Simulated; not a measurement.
**BH₃− (doublet): from Hartree-Fock to the top rungs, aug-cc-pVDZ**

Aim: climb from Hartree-Fock through coupled cluster and multireference methods for BH₃− (doublet) at one geometry and basis, and see what each rung misses.

The runs use an electronic-structure code, Gaussian basis; aug-cc-pVDZ, core rule «outside noble gas», up to 1 orbitals frozen.

To be run: UHF; CCSD(T) on ROHF; CCSD(T) on UHF; BCCD(T) on ROHF; CISD; CCSDT(Q) on ROHF; CCSDT(Q) on UHF; CASSCF and MRCISD+Q, 7 electrons in 7 orbitals; CASSCF and MRCISD+Q(relaxed), 7 electrons in 7 orbitals; CASSCF and NEVPT2, 7 electrons in 7 orbitals.

20 further runs of the same task are left out: 4 for a known fault of the program, 8 that didn't finish, 8 set aside as unsound or not needed.

### 1 The geometry

The geometry is a PBE0/def2-TZVPD stationary point (not a proven minimum).

4 atoms, charge -1, spin multiplicity 2.

Atoms are counted from 1 here; the program's logs count them from 0.

Bond lengths: B1–H2 1.216 Å, B1–H3 1.216 Å, B1–H4 1.216 Å. Angles: H2–B1–H3 120.0°, H2–B1–H4 120.0°, H3–B1–H4 120.0°.

In the tables R marks a restricted open-shell determinant and U an unrestricted one; 'valence' is the active space of 7 electrons in 7 orbitals; energies count from the table's Hartree-Fock row.

### 2 UHF

in.yaml

```yaml
crystal:
  periodic: [false, false, false]
  atoms:
    - {symbol: B, position_ang: [0.000000, 0.000000, 0.000000]}
    - {symbol: H, position_ang: [1.215774, 0.014597, 0.003233]}
    - {symbol: H, position_ang: [-0.620523, 1.045595, -0.003567]}
    - {symbol: H, position_ang: [-0.595251, -1.060192, 0.000333]}
basis:
  gaussian: {orbitals: aug-cc-pVDZ}
total_charge: -1
magnetization: {spin_polarized: true, initial_magnetization: 1}
hamiltonian: {xc: hf}
output: {orbitals: {seedname: orbitals}}
```

Command:

```sh
$ dft run in.yaml --threads 1 --pin off --events-out ev --progress --plain --max-ram 2393MiB
```

The program printed:

```text
Functional definition: HF
  name "HF"
  cite "Fock, Z. Phys. 61, 126 (1930) doi:10.1007/BF01340294"
  parent pbe
  exchange = exact_x
  correlation = 0
492 factors; their error is unknown
mean field evaluation 1: about -716.5318 eV, gradient 8.8e0 eV
mean field evaluation 2: about -717.3170 eV, gradient 2.9e0 eV
mean field evaluation 4: about -717.4077 eV, gradient 3.0e-1 eV
mean field evaluation 8: about -717.4121 eV, gradient 8.8e-2 eV
mean field evaluation 16: about -717.0478 eV, gradient 2.8e0 eV
mean field evaluation 32: about -717.1666 eV, gradient 9.1e-1 eV
mean field evaluation 64: about -715.3395 eV, gradient 5.5e0 eV
mean field evaluation 96: about -717.4077 eV, gradient 3.0e-1 eV
mean field -717.42554674 eV, -26.3649025543 hartree, gradient 2.0e-5 eV, S^2 0.754261; 3 other end points of the search recorded, 0 dependent functions left out
reference -717.42554674 eV, -26.3649025543 hartree; 5, 4 occupied and 45, 46 virtual orbitals, 492 factors
Total energy: -717.42554674 eV, -26.3649025543 hartree
```

Wall time 0.64 s (1 thread of Intel Xeon Platinum 8375C at 2.90GHz, shared host).

From the report: ⟨S²⟩ of the determinant 0.754 (pure doublet: 0.75).

### 3 CCSD(T) on ROHF

Edit in.yaml of step 2 so:

```diff
@@ -10,4 +10,4 @@
 total_charge: -1
-magnetization: {spin_polarized: true, initial_magnetization: 1}
-hamiltonian: {xc: hf}
-output: {orbitals: {seedname: orbitals}}
+magnetization: {spin_polarized: false, initial_magnetization: 1}
+correlation: {method: ccsd_t, electrons: outside_noble_gas}
+output: {forces: true}
```

The command is unchanged.

The program printed:

```text
Functional definition: HF
  name "HF"
  cite "Fock, Z. Phys. 61, 126 (1930) doi:10.1007/BF01340294"
  parent pbe
  exchange = exact_x
  correlation = 0
479 factors; integrals over basis functions are off by at most 9.9e-4 eV
mean field evaluation 1: about -716.4160 eV, gradient 1.3e1 eV
mean field evaluation 2: about -716.4144 eV, gradient 1.3e1 eV
mean field evaluation 4: about -717.3832 eV, gradient 1.4e0 eV
mean field evaluation 8: about -717.3956 eV, gradient 3.4e-3 eV
mean field evaluation 16: about -716.6462 eV, gradient 6.6e0 eV
mean field evaluation 32: about -716.9646 eV, gradient 4.1e-1 eV
mean field evaluation 64: about -717.0846 eV, gradient 3.3e0 eV
mean field evaluation 96: about -716.6378 eV, gradient 1.4e0 eV
mean field evaluation 128: about -715.2766 eV, gradient 1.4e0 eV
mean field evaluation 160: about -716.6497 eV, gradient 1.1e-1 eV
mean field evaluation 192: about -715.2497 eV, gradient 9.4e-1 eV
mean field evaluation 224: about -717.3955 eV, gradient 4.9e-2 eV
mean field evaluation 256: about -715.2418 eV, gradient 4.5e-5 eV
mean field evaluation 288: about -716.9090 eV, gradient 4.2e-1 eV
mean field evaluation 320: about -715.2425 eV, gradient 2.1e-3 eV
mean field -717.39555548 eV, -26.3638003959 hartree, gradient 9.9e-6 eV, S^2 0.750000; 16 other end points of the search recorded, 0 dependent functions left out
mean field evaluation 352: about -717.0839 eV, gradient 2.2e0 eV
mean field evaluation 384: about -716.6295 eV, gradient 1.2e0 eV
determinant -717.39555548 eV, -26.3638003959 hartree, with singles and doubles -721.24999754 eV, -26.5054485288 hartree
determinant -716.93053834 eV, -26.3467113312 hartree, with singles and doubles -720.34578324 eV, -26.4722192662 hartree
determinant -716.65064622 eV, -26.3364254853 hartree, with singles and doubles -720.00156938 eV, -26.4595696401 hartree
determinant -716.64919292 eV, -26.3363720774 hartree, with singles and doubles -720.00448094 eV, -26.4596766378 hartree
determinant -715.24249039 eV, -26.2846767132 hartree, with singles and doubles -718.63401026 eV, -26.4093127694 hartree
determinant -715.24177629 eV, -26.2846504704 hartree, with singles and doubles -718.63276868 eV, -26.4092671422 hartree
1 core orbitals not correlated: weight in the atoms' cores, before any rotation towards them, 1.000 or more for the frozen orbitals, at most 0.000 for the correlated occupied ones
reference -717.39555548 eV, -26.3638003959 hartree; 4, 3 occupied and 45, 46 virtual orbitals, 479 factors
second order -3.11646365 eV of doubles, -0.01649082 eV of singles
cycle   1  -3.82976576 eV  change   -1.7e-1 eV  update   1.9e-2
cycle   2  -3.83656757 eV  change   -6.8e-3 eV  update   6.7e-3
cycle   3  -3.83984664 eV  change   -3.3e-3 eV  update   3.0e-3
cycle   4  -3.84116339 eV  change   -1.3e-3 eV  update   1.4e-3
cycle   5  -3.84159731 eV  change   -4.3e-4 eV  update   6.3e-4
cycle   6  -3.84183761 eV  change   -2.4e-4 eV  update   2.5e-4
cycle   7  -3.84191937 eV  change   -8.2e-5 eV  update   8.7e-5
cycle   8  -3.84192747 eV  change   -8.1e-6 eV  update   2.5e-5
cycle   9  -3.84192557 eV  change    1.9e-6 eV  update   6.8e-6
cycle  10  -3.84192622 eV  change   -6.5e-7 eV  update   2.1e-6
cycle  11  -3.84192668 eV  change   -4.5e-7 eV  update   6.3e-7
cycle  12  -3.84192686 eV  change   -1.8e-7 eV  update   2.3e-7
perturbative correction -0.09450761 eV, -0.0034730906 hartree
the calculation of the forces begins
Total energy: -721.33198995 eV, -26.5084616943 hartree
Atom 0 at     0.000000     0.000000     0.000000 Å, force    -0.000005    -0.000000    -0.000000 eV/Å
Atom 1 at     1.215774     0.014597     0.003233 Å, force     0.226955     0.002725     0.000604 eV/Å
Atom 2 at    -0.620523     1.045595    -0.003567 Å, force    -0.115834     0.195180    -0.000666 eV/Å
Atom 3 at    -0.595251    -1.060192     0.000333 Å, force    -0.111116    -0.197905     0.000062 eV/Å
Dipole moment:     0.000000     0.000000     0.000000 e Å
```

Run time: 10 s. Hardware: 1 thread of Intel Xeon Platinum 8375C at 2.90GHz, shared host.

From the report: correlation -3.9364 eV; T1 0.043; largest double amplitude 0.03.

### 4 CCSD(T) on UHF

Edit in.yaml of step 3 so:

```diff
@@ -10,3 +10,3 @@
 total_charge: -1
-magnetization: {spin_polarized: false, initial_magnetization: 1}
+magnetization: {spin_polarized: true, initial_magnetization: 1}
 correlation: {method: ccsd_t, electrons: outside_noble_gas}
```

Same command.

The program printed:

```text
Functional definition: HF
  name "HF"
  cite "Fock, Z. Phys. 61, 126 (1930) doi:10.1007/BF01340294"
  parent pbe
  exchange = exact_x
  correlation = 0
479 factors; integrals over basis functions are off by at most 9.9e-4 eV
mean field evaluation 1: about -716.5511 eV, gradient 8.8e0 eV
mean field evaluation 2: about -716.5498 eV, gradient 8.8e0 eV
mean field evaluation 4: about -717.4092 eV, gradient 9.6e-1 eV
mean field evaluation 8: about -717.4255 eV, gradient 1.5e-2 eV
mean field evaluation 16: about -717.4233 eV, gradient 2.9e-1 eV
mean field evaluation 32: about -716.6509 eV, gradient 2.3e-6 eV
mean field evaluation 64: about -716.4841 eV, gradient 4.0e0 eV
mean field evaluation 96: about -716.9318 eV, gradient 1.2e-4 eV
mean field evaluation 128: about -715.6113 eV, gradient 1.3e0 eV
mean field evaluation 160: about -707.3782 eV, gradient 1.8e-3 eV
mean field evaluation 192: about -716.6494 eV, gradient 1.2e-2 eV
mean field evaluation 224: about -709.2550 eV, gradient 1.2e-1 eV
mean field evaluation 256: about -715.1737 eV, gradient 2.0e0 eV
mean field evaluation 288: about -716.6468 eV, gradient 9.5e-2 eV
mean field evaluation 320: about -717.4339 eV, gradient 1.6e-1 eV
mean field evaluation 352: about -716.6494 eV, gradient 2.1e-3 eV
mean field evaluation 384: about -715.8692 eV, gradient 3.0e0 eV
mean field -717.42555277 eV, -26.3649027759 hartree, gradient 2.5e-6 eV, S^2 0.754261; 17 other end points of the search recorded, 0 dependent functions left out
determinant -717.42555277 eV, -26.3649027759 hartree, with singles and doubles -721.25122966 eV, -26.5054938083 hartree
determinant -716.93184838 eV, -26.3467594741 hartree, with singles and doubles -720.34520465 eV, -26.4721980032 hartree
determinant -716.65087875 eV, -26.3364340308 hartree, with singles and doubles -720.00128226 eV, -26.4595590886 hartree
determinant -716.64941749 eV, -26.3363803303 hartree, with singles and doubles -720.00429042 eV, -26.4596696367 hartree
determinant -715.27619940 eV, -26.2859154961 hartree, with singles and doubles -719.05540425 eV, -26.4247987130 hartree
determinant -715.24377483 eV, -26.2847239154 hartree, with singles and doubles -718.63227943 eV, -26.4092491627 hartree
determinant -715.24306319 eV, -26.2846977629 hartree, with singles and doubles -718.63109622 eV, -26.4092056803 hartree
1 core orbitals not correlated: weight in the atoms' cores, before any rotation towards them, 1.000 or more for the frozen orbitals, at most 0.000 for the correlated occupied ones
reference -717.42555277 eV, -26.3649027759 hartree; 4, 3 occupied and 45, 46 virtual orbitals, 479 factors
second order -3.12238420 eV of doubles, -0.00000000 eV of singles
cycle   1  -3.80141754 eV  change   -1.7e-1 eV  update   1.9e-2
cycle   2  -3.80820436 eV  change   -6.8e-3 eV  update   6.5e-3
cycle   3  -3.81120846 eV  change   -3.0e-3 eV  update   2.9e-3
cycle   4  -3.81228214 eV  change   -1.1e-3 eV  update   1.3e-3
cycle   5  -3.81257269 eV  change   -2.9e-4 eV  update   6.1e-4
cycle   6  -3.81276482 eV  change   -1.9e-4 eV  update   2.5e-4
cycle   7  -3.81283542 eV  change   -7.1e-5 eV  update   8.8e-5
cycle   8  -3.81284041 eV  change   -5.0e-6 eV  update   2.5e-5
cycle   9  -3.81283760 eV  change    2.8e-6 eV  update   6.9e-6
cycle  10  -3.81283808 eV  change   -4.8e-7 eV  update   2.1e-6
cycle  11  -3.81283860 eV  change   -5.1e-7 eV  update   6.0e-7
cycle  12  -3.81283875 eV  change   -1.6e-7 eV  update   2.1e-7
perturbative correction -0.09429676 eV, -0.0034653420 hartree
the calculation of the forces begins
Total energy: -721.33268829 eV, -26.5084873577 hartree
Atom 0 at     0.000000     0.000000     0.000000 Å, force    -0.000005    -0.000000    -0.000000 eV/Å
Atom 1 at     1.215774     0.014597     0.003233 Å, force     0.227059     0.002726     0.000604 eV/Å
Atom 2 at    -0.620523     1.045595    -0.003567 Å, force    -0.115887     0.195269    -0.000666 eV/Å
Atom 3 at    -0.595251    -1.060192     0.000333 Å, force    -0.111167    -0.197996     0.000062 eV/Å
Dipole moment:     0.000000     0.000000     0.000000 e Å
```

Run time: 6 s. Hardware: 1 thread of Intel Xeon Platinum 8375C at 2.90GHz, shared host.

From the report: ⟨S²⟩ of the determinant 0.754 (pure doublet: 0.75); correlation -3.9071 eV; T1 0.033; largest double amplitude 0.03.

### 5 BCCD(T) on ROHF

Edit in.yaml of step 4 so:

```diff
@@ -10,4 +10,3 @@
 total_charge: -1
-magnetization: {spin_polarized: true, initial_magnetization: 1}
-correlation: {method: ccsd_t, electrons: outside_noble_gas}
-output: {forces: true}
+magnetization: {spin_polarized: false, initial_magnetization: 1}
+correlation: {method: bccd_t, electrons: outside_noble_gas}
```

Launched as before.

The program printed:

```text
Functional definition: HF
  name "HF"
  cite "Fock, Z. Phys. 61, 126 (1930) doi:10.1007/BF01340294"
  parent pbe
  exchange = exact_x
  correlation = 0
479 factors; integrals over basis functions are off by at most 9.9e-4 eV
mean field evaluation 1: about -716.4160 eV, gradient 1.3e1 eV
mean field evaluation 2: about -716.4144 eV, gradient 1.3e1 eV
mean field evaluation 4: about -717.3832 eV, gradient 1.4e0 eV
mean field evaluation 8: about -717.3956 eV, gradient 3.4e-3 eV
mean field evaluation 16: about -716.6462 eV, gradient 6.6e0 eV
mean field evaluation 32: about -716.9646 eV, gradient 4.1e-1 eV
mean field evaluation 64: about -717.0846 eV, gradient 3.3e0 eV
mean field evaluation 96: about -716.6378 eV, gradient 1.4e0 eV
mean field evaluation 128: about -715.2766 eV, gradient 1.4e0 eV
mean field evaluation 160: about -716.6497 eV, gradient 1.1e-1 eV
mean field evaluation 192: about -715.2497 eV, gradient 9.4e-1 eV
mean field evaluation 224: about -717.3955 eV, gradient 4.9e-2 eV
mean field evaluation 256: about -715.2418 eV, gradient 4.5e-5 eV
mean field evaluation 288: about -716.9090 eV, gradient 4.2e-1 eV
mean field evaluation 320: about -715.2425 eV, gradient 2.1e-3 eV
mean field -717.39555548 eV, -26.3638003959 hartree, gradient 9.9e-6 eV, S^2 0.750000; 16 other end points of the search recorded, 0 dependent functions left out
mean field evaluation 352: about -717.0839 eV, gradient 2.2e0 eV
mean field evaluation 384: about -716.6295 eV, gradient 1.2e0 eV
determinant -717.39555548 eV, -26.3638003959 hartree, with singles and doubles -721.24999754 eV, -26.5054485288 hartree
determinant -716.93053834 eV, -26.3467113312 hartree, with singles and doubles -720.34578324 eV, -26.4722192662 hartree
determinant -716.65064622 eV, -26.3364254853 hartree, with singles and doubles -720.00156938 eV, -26.4595696401 hartree
determinant -716.64919292 eV, -26.3363720774 hartree, with singles and doubles -720.00448094 eV, -26.4596766378 hartree
determinant -715.24249039 eV, -26.2846767132 hartree, with singles and doubles -718.63401026 eV, -26.4093127694 hartree
determinant -715.24177629 eV, -26.2846504704 hartree, with singles and doubles -718.63276868 eV, -26.4092671422 hartree
1 core orbitals not correlated: weight in the atoms' cores, before any rotation towards them, 1.000 or more for the frozen orbitals, at most 0.000 for the correlated occupied ones
reference -717.39555548 eV, -26.3638003959 hartree; 4, 3 occupied and 45, 46 virtual orbitals, 479 factors
second order -3.11646365 eV of doubles, -0.01649082 eV of singles
cycle   1  -3.83617486 eV  change   -1.8e-1 eV  update   2.5e-2
cycle   2  -3.83737568 eV  change   -1.2e-3 eV  update   8.3e-3
cycle   3  -3.83978645 eV  change   -2.4e-3 eV  update   4.7e-3
cycle   4  -3.83971629 eV  change    7.0e-5 eV  update   2.5e-3
cycle   5  -3.83923487 eV  change    4.8e-4 eV  update   1.0e-3
cycle   6  -3.83923555 eV  change   -6.8e-7 eV  update   3.4e-4
cycle   7  -3.83926648 eV  change   -3.1e-5 eV  update   1.2e-4
cycle   8  -3.83927053 eV  change   -4.1e-6 eV  update   3.5e-5
cycle   9  -3.83926294 eV  change    7.6e-6 eV  update   1.0e-5
cycle  10  -3.83926225 eV  change    6.9e-7 eV  update   3.4e-6
perturbative correction -0.09910891 eV, -0.0036421853 hartree
Total energy: -721.33392665 eV, -26.5085328666 hartree
```

Wall time 4.4 s (1 thread of Intel Xeon Platinum 8375C at 2.90GHz, shared host).

From the report: correlation -3.9384 eV; largest double amplitude 0.03.

### 6 CISD

Edit in.yaml of step 5 so:

```diff
@@ -11,2 +11,2 @@
 magnetization: {spin_polarized: false, initial_magnetization: 1}
-correlation: {method: bccd_t, electrons: outside_noble_gas}
+correlation: {active_space: {ras: {orbitals: [3, 1, 45], electrons: 7, max_holes: 2, max_particles: 2}, fixed_orbitals: true}}
```

Same command.

The program printed:

```text
Functional definition: HF
  name "HF"
  cite "Fock, Z. Phys. 61, 126 (1930) doi:10.1007/BF01340294"
  parent pbe
  exchange = exact_x
  correlation = 0
479 factors; integrals over basis functions are off by at most 9.9e-4 eV
mean field evaluation 1: about -716.4160 eV, gradient 1.3e1 eV
mean field evaluation 2: about -716.4144 eV, gradient 1.3e1 eV
mean field evaluation 4: about -717.3832 eV, gradient 1.4e0 eV
mean field evaluation 8: about -717.3956 eV, gradient 3.4e-3 eV
mean field evaluation 16: about -716.9305 eV, gradient 3.3e-5 eV
mean field evaluation 32: about -717.3266 eV, gradient 2.7e0 eV
mean field evaluation 64: about -717.3882 eV, gradient 1.0e0 eV
mean field evaluation 96: about -716.9305 eV, gradient 1.7e-4 eV
mean field -717.39555548 eV, -26.3638003959 hartree, gradient 9.9e-6 eV, S^2 0.750000; 13 other end points of the search recorded, 0 dependent functions left out
reference -717.39555548 eV, -26.3638003959 hartree; 5, 4 occupied and 45, 46 virtual orbitals, 479 factors
state -721.05017445 eV, -26.4981051656 hartree
Total energy: -721.05017445 eV, -26.4981051656 hartree
```

Run time: 2.9 s. Hardware: 1 thread of Intel Xeon Platinum 8375C at 2.90GHz, shared host.

From the report: 13,912 determinants.

### 7 CCSDT(Q) on ROHF

Edit in.yaml of step 6 so:

```diff
@@ -11,2 +11,2 @@
 magnetization: {spin_polarized: false, initial_magnetization: 1}
-correlation: {active_space: {ras: {orbitals: [3, 1, 45], electrons: 7, max_holes: 2, max_particles: 2}, fixed_orbitals: true}}
+correlation: {method: ccsdt_q, electrons: outside_noble_gas}
```

Launched as before.

The program printed:

```text
Functional definition: HF
  name "HF"
  cite "Fock, Z. Phys. 61, 126 (1930) doi:10.1007/BF01340294"
  parent pbe
  exchange = exact_x
  correlation = 0
815 factors; integrals over basis functions are off by at most 1.6e-7 eV
mean field evaluation 1: about -716.4160 eV, gradient 1.3e1 eV
mean field evaluation 2: about -716.4144 eV, gradient 1.3e1 eV
mean field evaluation 4: about -717.3832 eV, gradient 1.4e0 eV
mean field evaluation 8: about -717.3956 eV, gradient 3.4e-3 eV
mean field evaluation 16: about -716.6443 eV, gradient 6.6e0 eV
mean field evaluation 32: about -716.9645 eV, gradient 4.1e-1 eV
mean field evaluation 64: about -717.0689 eV, gradient 3.3e0 eV
mean field evaluation 96: about -716.9305 eV, gradient 2.2e-2 eV
mean field evaluation 128: about -716.6505 eV, gradient 4.0e-2 eV
mean field evaluation 160: about -716.9304 eV, gradient 9.3e-2 eV
mean field evaluation 192: about -715.2621 eV, gradient 1.1e0 eV
mean field evaluation 224: about -716.9331 eV, gradient 5.5e-2 eV
mean field evaluation 256: about -715.2420 eV, gradient 5.3e-2 eV
mean field evaluation 288: about -716.9305 eV, gradient 9.9e-3 eV
mean field evaluation 320: about -715.2418 eV, gradient 4.4e-4 eV
mean field -717.39555709 eV, -26.3638004548 hartree, gradient 9.9e-6 eV, S^2 0.750000; 18 other end points of the search recorded, 0 dependent functions left out
mean field evaluation 352: about -717.4092 eV, gradient 9.6e-1 eV
mean field evaluation 384: about -716.7310 eV, gradient 3.7e-1 eV
determinant -717.39555709 eV, -26.3638004548 hartree, with singles and doubles -721.24999840 eV, -26.5054485604 hartree
determinant -716.93053823 eV, -26.3467113271 hartree, with singles and doubles -720.34578192 eV, -26.4722192177 hartree
determinant -716.65065274 eV, -26.3364257250 hartree, with singles and doubles -720.00157303 eV, -26.4595697742 hartree
determinant -716.64919941 eV, -26.3363723159 hartree, with singles and doubles -720.00448343 eV, -26.4596767294 hartree
determinant -715.24250822 eV, -26.2846773681 hartree, with singles and doubles -718.63402495 eV, -26.4093133092 hartree
determinant -715.24179401 eV, -26.2846511217 hartree, with singles and doubles -718.63278047 eV, -26.4092675754 hartree
1 core orbitals not correlated: weight in the atoms' cores, before any rotation towards them, 1.000 or more for the frozen orbitals, at most 0.000 for the correlated occupied ones
reference -717.39555709 eV, -26.3638004548 hartree; 4, 3 occupied and 45, 46 virtual orbitals, 815 factors
second order -3.11646986 eV of doubles, -0.01649084 eV of singles
cycle   1  -3.63369940 eV  change   -5.0e-1 eV  update   7.3e-2
cycle   2  -3.94643891 eV  change   -3.1e-1 eV  update   3.5e-2
cycle   3  -3.98326922 eV  change   -3.7e-2 eV  update   2.0e-2
cycle   4  -3.95940403 eV  change    2.4e-2 eV  update   1.2e-2
cycle   5  -3.95723181 eV  change    2.2e-3 eV  update   2.6e-3
cycle   6  -3.95665276 eV  change    5.8e-4 eV  update   1.1e-3
cycle   7  -3.95634659 eV  change    3.1e-4 eV  update   3.4e-4
cycle   8  -3.95643682 eV  change   -9.0e-5 eV  update   1.6e-4
cycle   9  -3.95653543 eV  change   -9.9e-5 eV  update   6.6e-5
cycle  10  -3.95646139 eV  change    7.4e-5 eV  update   2.8e-5
cycle  11  -3.95647003 eV  change   -8.6e-6 eV  update   1.3e-5
cycle  12  -3.95647590 eV  change   -5.9e-6 eV  update   5.3e-6
cycle  13  -3.95648458 eV  change   -8.7e-6 eV  update   2.5e-6
cycle  14  -3.95648647 eV  change   -1.9e-6 eV  update   8.1e-7
cycle  15  -3.95648633 eV  change    1.4e-7 eV  update   3.2e-7
perturbative correction -0.00300261 eV, -0.0001103437 hartree
Total energy: -721.35504602 eV, -26.5093089893 hartree
```

It took 36 s on 1 thread of Intel Xeon Platinum 8375C at 2.90GHz, shared host; peak memory 0.45 GiB.

From the report: correlation -3.9595 eV; T1 0.044; largest double amplitude 0.04.

[end of part 1 of 2]
